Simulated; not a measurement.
# SiP+ (singlet): correlated methods under varied settings at distance Si1–P2 = 7.430 Å

What do other methods and options give for SiP+ (singlet) at this geometry, and how long do they take?

Program: an electronic-structure code, Gaussian basis. Level of theory: the settings change from run to run. These are calculated values, not measurements.

25 further runs of the same task are left out: 1 for a known fault of the program, 19 that didn't finish, 5 set aside as unsound or not needed.

**1. What is computed**

The geometry derives from a PBE0/def2-TZVP stationary point (not a proven minimum). One bond is set to the value named and the two fragments are kept rigid.

2 atoms, charge 1, spin multiplicity 1.

Atoms are counted from 1 here; the program's logs count them from 0.

No contacts short enough for the rule that draws bonds.

**2. CISDT/6-31G**

File in.yaml:

```yaml
crystal:
  periodic: [false, false, false]
  atoms:
    - {symbol: Si, position_ang: [0.000000, 0.000000, 0.000000]}
    - {symbol: P, position_ang: [0.000000, 0.000000, 7.430000]}
basis:
  gaussian: {orbitals: 6-31G}
total_charge: 1
correlation: {active_space: {ras: {orbitals: [4, 0, 12], electrons: 8, max_holes: 3, max_particles: 3}, fixed_orbitals: true}}
```

Started as:

```console
$ dft run in.yaml --threads 1 --pin off --events-out ev --progress --plain --max-ram 2393MiB
```

What it wrote:

```text
Functional definition: HF
  name "HF"
  cite "Fock, Z. Phys. 61, 126 (1930) doi:10.1007/BF01340294"
  parent pbe
  exchange = exact_x
  correlation = 0
280 factors; integrals over basis functions are off by at most 1.8e-4 eV
mean field evaluation 1: about -17105.8718 eV, gradient 2.0e1 eV
mean field evaluation 2: about -17105.8728 eV, gradient 2.0e1 eV
mean field evaluation 4: about -17065.2712 eV, gradient 4.0e1 eV
mean field evaluation 8: about -17116.8173 eV, gradient 6.7e-1 eV
mean field evaluation 16: about -17116.1283 eV, gradient 4.6e0 eV
mean field evaluation 32: about -17116.7462 eV, gradient 6.5e-4 eV
mean field evaluation 64: about -17116.7463 eV, gradient 5.1e-3 eV
mean field evaluation 96: about -17116.7466 eV, gradient 2.0e-1 eV
mean field evaluation 128: about -17116.8228 eV, gradient 1.2e-1 eV
mean field evaluation 160: about -17116.8227 eV, gradient 1.3e-1 eV
mean field evaluation 192: about -17116.6293 eV, gradient 3.1e0 eV
mean field evaluation 224: about -17116.7462 eV, gradient 6.5e-4 eV
mean field evaluation 256: about -17116.8232 eV, gradient 1.6e-2 eV
mean field evaluation 288: about -17116.4950 eV, gradient 4.7e0 eV
mean field evaluation 320: about -17116.8320 eV, gradient 6.5e-4 eV
mean field evaluation 352: about -17116.7199 eV, gradient 2.4e-1 eV
mean field evaluation 384: about -17116.8302 eV, gradient 6.0e-2 eV
mean field -17116.82319396 eV, -629.0316501786 hartree, gradient 3.8e-6 eV, S^2 0.000000; 24 other end points of the search recorded, 0 dependent functions left out
reference -17116.82319396 eV, -629.0316501786 hartree; 14, 14 occupied and 12, 12 virtual orbitals, 280 factors
state -17121.19663503 eV, -629.1923711733 hartree
Total energy: -17121.19663503 eV, -629.1923711733 hartree
```

Wall time 0.81 s (1 thread of AMD EPYC 9R45, shared host).

From the report: 10,640 determinants.

**3. CASSCF(8,6)/6-31G**

File in.yaml:

```yaml
crystal:
  periodic: [false, false, false]
  atoms:
    - {symbol: Si, position_ang: [0.000000, 0.000000, 0.000000]}
    - {symbol: P, position_ang: [0.000000, 0.000000, 7.430000]}
basis:
  gaussian: {orbitals: 6-31G}
total_charge: 1
correlation: {active_space: {window: {electrons: 8, orbitals: 6}, states: [{multiplicity: 1, weights: [0.5, 1, 1, 0.5]}]}}
output: {forces: true}
```

Same command.

What it wrote, shortened:

```text
Functional definition: HF
  name "HF"
  cite "Fock, Z. Phys. 61, 126 (1930) doi:10.1007/BF01340294"
  parent pbe
[...]
461 factors; integrals over basis functions are off by at most 3.5e-8 eV
[...]
mean field -17116.82319652 eV, -629.0316502727 hartree, gradient 4.1e-6 eV, S^2 0.000000; 24 other end points of the search recorded, 0 dependent functions left out
reference -17116.82319652 eV, -629.0316502727 hartree; 14, 14 occupied and 12, 12 virtual orbitals, 461 factors
state -17120.47418813 eV, -629.1658217396 hartree
state -17120.47313784 eV, -629.1657831423 hartree
state -17120.47192574 eV, -629.1657385984 hartree
state -17120.46646250 eV, -629.1655378278 hartree
an earlier search ended where averaged states of different weights were degenerate, so these states were given the mean of their weights and the orbitals were optimised with it; in the result, neighbours among these states lie up to 1.1e-3 eV apart
[...]
Total energy: -17120.47188382 eV, -629.1657370579 hartree
Atom 0 at     0.000000     0.000000     0.000000 Å, force    -0.000000    -0.000000     0.003541 eV/Å
Atom 1 at     0.000000     0.000000     7.430000 Å, force     0.000000     0.000000    -0.003541 eV/Å
Dipole moment:     0.000000     0.000000    -3.815458 e Å
```

It took 2.2 s on 1 thread of AMD EPYC 9R45, shared host.

From the report: 225 determinants; active occupations (of the averaged states) 2.00, 2.00, 1.07, 1.00, 0.97, 0.96.

**4. MP2 on RHF/6-31G**

File in.yaml:

```yaml
crystal:
  periodic: [false, false, false]
  atoms:
    - {symbol: Si, position_ang: [0.000000, 0.000000, 0.000000]}
    - {symbol: P, position_ang: [0.000000, 0.000000, 7.430000]}
basis:
  gaussian: {orbitals: 6-31G}
total_charge: 1
magnetization: {spin_polarized: false}
correlation: {method: mp2, electrons: outside_noble_gas}
scf: {lower_state_search: full}
output: {forces: true}
```

Launched as before.

What it wrote, shortened:

```text
Functional definition: HF
  name "HF"
  cite "Fock, Z. Phys. 61, 126 (1930) doi:10.1007/BF01340294"
  parent pbe
[...]
280 factors; integrals over basis functions are off by at most 1.8e-4 eV
[...]
mean field -17116.82319396 eV, -629.0316501786 hartree, gradient 3.8e-6 eV, S^2 0.000000; 24 other end points of the search recorded, 0 dependent functions left out; unrestricted orbitals would lower it
[...]
unrestricted determinant -17121.10837058 eV, -629.1891275149 hartree, S^2 1.9999
10 core orbitals not correlated: weight in the atoms' cores, before any rotation towards them, 1.000 or more for the frozen orbitals, at most 0.000 for the correlated occupied ones
reference -17116.82319396 eV, -629.0316501786 hartree; 4, 4 occupied and 12, 12 virtual orbitals, 280 factors
second order -3.00822233 eV of doubles, -0.00000000 eV of singles
[...]
WARN: the method's energy lies above the unrestricted determinant's, so it is not that of the lowest state
Total energy: -17119.83141629 eV, -629.1422003102 hartree
Atom 0 at     0.000000     0.000000     0.000000 Å, force     0.000000     0.000000    -0.201767 eV/Å
Atom 1 at     0.000000     0.000000     7.430000 Å, force     0.000000    -0.000000     0.201767 eV/Å
Dipole moment:    -0.000000    -0.000000    -6.900476 e Å
```

Wall time 0.63 s (1 thread of AMD EPYC 9R45, shared host).

The report marks this result as in doubt.

**5. MRCISD+Q(4,3)/6-31G**

File in.yaml:

```yaml
crystal:
  periodic: [false, false, false]
  atoms:
    - {symbol: Si, position_ang: [0.000000, 0.000000, 0.000000]}
    - {symbol: P, position_ang: [0.000000, 0.000000, 7.430000]}
basis:
  gaussian: {orbitals: 6-31G}
total_charge: 1
correlation: {method: fic_mrcisd_q, electrons: outside_noble_gas, active_space: {window: {electrons: 4, orbitals: 3}, states: [{multiplicity: 1, weights: [0.5, 0.5, 1, 1]}], root: 3}}
accuracy: high
```

Launched as before.

What it wrote:

```text
Functional definition: HF
  name "HF"
  cite "Fock, Z. Phys. 61, 126 (1930) doi:10.1007/BF01340294"
  parent pbe
  exchange = exact_x
  correlation = 0
458 factors; integrals over basis functions are off by at most 3.6e-9 eV
mean field evaluation 1: about -17105.8725 eV, gradient 2.0e1 eV
mean field evaluation 2: about -17105.8747 eV, gradient 2.0e1 eV
mean field evaluation 4: about -17065.2675 eV, gradient 4.0e1 eV
mean field evaluation 8: about -17116.8174 eV, gradient 6.7e-1 eV
mean field evaluation 16: about -17116.8232 eV, gradient 7.6e-8 eV
mean field evaluation 32: about -17116.7561 eV, gradient 3.0e-1 eV
mean field evaluation 64: about -17116.7480 eV, gradient 6.1e-1 eV
mean field evaluation 96: about -17116.7464 eV, gradient 4.3e-2 eV
mean field evaluation 128: about -17109.5737 eV, gradient 1.8e1 eV
mean field evaluation 160: about -17116.8068 eV, gradient 4.0e-2 eV
mean field evaluation 192: about -17116.8232 eV, gradient 1.0e-2 eV
mean field evaluation 224: about -17116.2560 eV, gradient 1.7e-1 eV
mean field evaluation 256: about -17116.7499 eV, gradient 2.3e-1 eV
mean field evaluation 288: about -17116.7964 eV, gradient 2.2e-2 eV
mean field evaluation 320: about -17116.7463 eV, gradient 2.1e-3 eV
mean field evaluation 352: about -17116.5968 eV, gradient 6.1e0 eV
mean field evaluation 384: about -17116.8043 eV, gradient 2.5e-1 eV
mean field evaluation 416: about -17065.2895 eV, gradient 4.0e1 eV
mean field -17116.82319652 eV, -629.0316502727 hartree, gradient 7.6e-8 eV, S^2 0.000000; 24 other end points of the search recorded, 0 dependent functions left out; unrestricted orbitals would lower it
[... 1 line left out ...]
state -17119.28179006 eV, -629.1220019187 hartree
state -17119.24728094 eV, -629.1207337319 hartree
state -17116.90582677 eV, -629.0346868785 hartree
state -17116.90576436 eV, -629.0346845847 hartree
contracted CI cycle   1: correlation 0.00000000 eV, 0.0000000000 hartree, residual 7.38e0 eV
contracted CI cycle   2: correlation -2.05146783 eV, -0.0753900523 hartree, residual 1.54e0 eV
contracted CI cycle   3: correlation -2.13701691 eV, -0.0785339228 hartree, residual 3.20e-1 eV
contracted CI cycle   4: correlation -2.14614057 eV, -0.0788692112 hartree, residual 3.56e-1 eV
contracted CI cycle   5: correlation -2.16715340 eV, -0.0796414186 hartree, residual 3.01e-1 eV
contracted CI cycle   6: correlation -2.17055657 eV, -0.0797664826 hartree, residual 7.02e-2 eV
contracted CI cycle   7: correlation -2.17073084 eV, -0.0797728871 hartree, residual 1.78e-2 eV
contracted CI cycle   8: correlation -2.17074153 eV, -0.0797732799 hartree, residual 5.36e-3 eV
contracted CI cycle   9: correlation -2.17074254 eV, -0.0797733171 hartree, residual 1.88e-3 eV
contracted CI cycle  10: correlation -2.17074267 eV, -0.0797733216 hartree, residual 1.04e-3 eV
contracted CI cycle  11: correlation -2.17074271 eV, -0.0797733234 hartree, residual 5.59e-4 eV
contracted CI cycle  12: correlation -2.17074274 eV, -0.0797733242 hartree, residual 5.52e-4 eV
contracted CI cycle  13: correlation -2.17074275 eV, -0.0797733247 hartree, residual 4.53e-4 eV
contracted CI cycle  14: correlation -2.17074276 eV, -0.0797733251 hartree, residual 2.58e-4 eV
contracted CI cycle  15: correlation -2.17074277 eV, -0.0797733253 hartree, residual 1.80e-4 eV
contracted CI cycle  16: correlation -2.17074277 eV, -0.0797733254 hartree, residual 1.98e-4 eV
contracted CI cycle  17: correlation -2.17074277 eV, -0.0797733255 hartree, residual 1.74e-4 eV
contracted CI cycle  18: correlation -2.17074277 eV, -0.0797733255 hartree, residual 8.69e-5 eV
contracted CI cycle  19: correlation -2.17074277 eV, -0.0797733255 hartree, residual 2.85e-5 eV
contracted CI cycle  20: correlation -2.17074277 eV, -0.0797733255 hartree, residual 1.20e-5 eV
contracted CI cycle  21: correlation -2.17074277 eV, -0.0797733255 hartree, residual 5.17e-6 eV
contracted CI cycle  22: correlation -2.17074277 eV, -0.0797733255 hartree, residual 4.80e-6 eV
[... 712 lines left out ...]
contracted CI cycle 255: correlation 3.28055988 eV, 0.1205583518 hartree, residual 7.98e0 eV
contracted CI cycle 256: correlation 3.28055987 eV, 0.1205583518 hartree, residual 7.98e0 eV
contracted CI cycle 257: correlation 3.28055988 eV, 0.1205583519 hartree, residual 7.98e0 eV
contracted CI cycle 258: correlation 3.28055988 eV, 0.1205583518 hartree, residual 7.98e0 eV
contracted CI cycle 259: correlation 3.28055988 eV, 0.1205583519 hartree, residual 7.98e0 eV
contracted CI cycle 260: correlation 3.28055988 eV, 0.1205583519 hartree, residual 7.98e0 eV
contracted CI cycle 261: correlation 3.28055988 eV, 0.1205583520 hartree, residual 7.98e0 eV
contracted CI cycle 262: correlation 3.28055988 eV, 0.1205583519 hartree, residual 7.98e0 eV
contracted CI cycle 263: correlation 3.28055988 eV, 0.1205583520 hartree, residual 7.98e0 eV
contracted CI cycle 264: correlation 3.28055988 eV, 0.1205583520 hartree, residual 7.98e0 eV
contracted CI cycle 265: correlation 3.28055988 eV, 0.1205583521 hartree, residual 7.98e0 eV
contracted CI cycle 266: correlation 3.28055988 eV, 0.1205583520 hartree, residual 7.98e0 eV
contracted CI cycle 267: correlation 3.28055989 eV, 0.1205583521 hartree, residual 7.98e0 eV
contracted CI cycle 268: correlation 3.28055988 eV, 0.1205583521 hartree, residual 7.98e0 eV
contracted CI cycle 269: correlation 3.28055989 eV, 0.1205583522 hartree, residual 7.98e0 eV
contracted CI cycle 270: correlation 3.28055988 eV, 0.1205583521 hartree, residual 7.98e0 eV
contracted CI cycle 271: correlation 3.28055989 eV, 0.1205583522 hartree, residual 7.98e0 eV
contracted CI cycle 272: correlation 3.28055989 eV, 0.1205583522 hartree, residual 7.98e0 eV
contracted CI cycle 273: correlation 3.28055989 eV, 0.1205583523 hartree, residual 7.98e0 eV
contracted CI cycle 274: correlation 3.28055989 eV, 0.1205583522 hartree, residual 7.98e0 eV
contracted CI cycle 275: correlation 3.28055989 eV, 0.1205583523 hartree, residual 7.98e0 eV
contracted CI cycle 276: correlation 3.28055989 eV, 0.1205583523 hartree, residual 7.98e0 eV
contracted CI cycle 277: correlation 3.28055989 eV, 0.1205583524 hartree, residual 7.98e0 eV
contracted CI cycle 278: correlation 3.28055989 eV, 0.1205583523 hartree, residual 7.98e0 eV
contracted CI cycle 279: correlation 3.28055989 eV, 0.1205583524 hartree, residual 7.98e0 eV
contracted CI cycle 280: correlation 3.28055989 eV, 0.1205583524 hartree, residual 7.98e0 eV
contracted CI cycle 281: correlation 3.28055989 eV, 0.1205583525 hartree, residual 7.98e0 eV
contracted CI cycle 282: correlation 3.28055989 eV, 0.1205583524 hartree, residual 7.98e0 eV
contracted CI cycle 283: correlation 3.28055990 eV, 0.1205583525 hartree, residual 7.98e0 eV
contracted CI cycle 284: correlation 3.28055989 eV, 0.1205583525 hartree, residual 7.98e0 eV
contracted CI cycle 285: correlation 3.28055990 eV, 0.1205583526 hartree, residual 7.98e0 eV
contracted CI cycle 286: correlation 3.28055990 eV, 0.1205583525 hartree, residual 7.98e0 eV
contracted CI cycle 287: correlation 3.28055990 eV, 0.1205583526 hartree, residual 7.98e0 eV
contracted CI cycle 288: correlation 3.28055990 eV, 0.1205583526 hartree, residual 7.98e0 eV
contracted CI cycle 289: correlation 3.28055990 eV, 0.1205583527 hartree, residual 7.98e0 eV
contracted CI cycle 290: correlation 3.28055990 eV, 0.1205583526 hartree, residual 7.98e0 eV
contracted CI cycle 291: correlation 3.28055990 eV, 0.1205583527 hartree, residual 7.98e0 eV
contracted CI cycle 292: correlation 3.28055990 eV, 0.1205583527 hartree, residual 7.98e0 eV
contracted CI cycle 293: correlation 3.28055990 eV, 0.1205583528 hartree, residual 7.98e0 eV
contracted CI cycle 294: correlation 3.28055990 eV, 0.1205583527 hartree, residual 7.98e0 eV
contracted CI cycle 295: correlation 3.28055990 eV, 0.1205583528 hartree, residual 7.98e0 eV
contracted CI cycle 296: correlation 3.28055990 eV, 0.1205583528 hartree, residual 7.98e0 eV
contracted CI cycle 297: correlation 3.28055991 eV, 0.1205583529 hartree, residual 7.98e0 eV
contracted CI cycle 298: correlation 3.28055990 eV, 0.1205583528 hartree, residual 7.98e0 eV
contracted CI cycle 299: correlation 3.28055991 eV, 0.1205583529 hartree, residual 7.98e0 eV
contracted CI cycle 300: correlation 3.28055990 eV, 0.1205583529 hartree, residual 7.98e0 eV
state -17108.60907519 eV, -628.7297868816 hartree; corrected -17102.35134478 eV, -628.4998195306 hartree
state -17119.28179006 eV, -629.1220019187 hartree; corrected -17121.72550708 eV, -629.2118068627 hartree
state -17119.24728094 eV, -629.1207337319 hartree; corrected -17121.69823777 eV, -629.2108047342 hartree
state -17116.90582677 eV, -629.0346868785 hartree; corrected -17118.78241850 eV, -629.1036503525 hartree
state -17116.90576436 eV, -629.0346845847 hartree; corrected -17118.78234820 eV, -629.1036477691 hartree
Total energy: -17118.78234820 eV, -629.1036477691 hartree
```

It took 3.2 s on 1 thread of AMD EPYC 9R45, shared host.

From the report: 4 determinants; active occupations (of the averaged states) 1.67, 1.17, 1.16.

**6. The runs in one table**

Where basis and cores are those of an earlier FCI/6-31G run (-17121.8041 eV), and the state is the same kind, the miss against it is given. † marks a result that the program doubts.

```
                                             level         correlated  functions  energy (eV)  from FCI (meV)    time
                                       CISDT/6-31G            valence         26  -17121.1966                  0.81 s
        CASSCF(8,6)/6-31G (mean of several states)                            26  -17120.4719                   2.2 s
                                MP2 on RHF/6-31G †  outside noble gas         26  -17119.8314          1972.7  0.63 s
MRCISD+Q(4,3)/6-31G (excited root 3 of an average)  outside noble gas         26  -17118.7823                   3.2 s
```

**7. Results**

| quantity | value |
| --- | --- |
| runs | 4 |
| quickest | MP2 on RHF/6-31G †, 0.63 s |
| slowest | MRCISD+Q(4,3)/6-31G (excited root 3 of an average), 3.2 s |

In words: Total energies in different bases, with other cores or another treatment of relativity can't be set against each other. MRCISD+Q(4,3)/6-31G (excited root 3 of an average) took 5 times as long as MP2 on RHF/6-31G †; the jobs differ in more than the method.
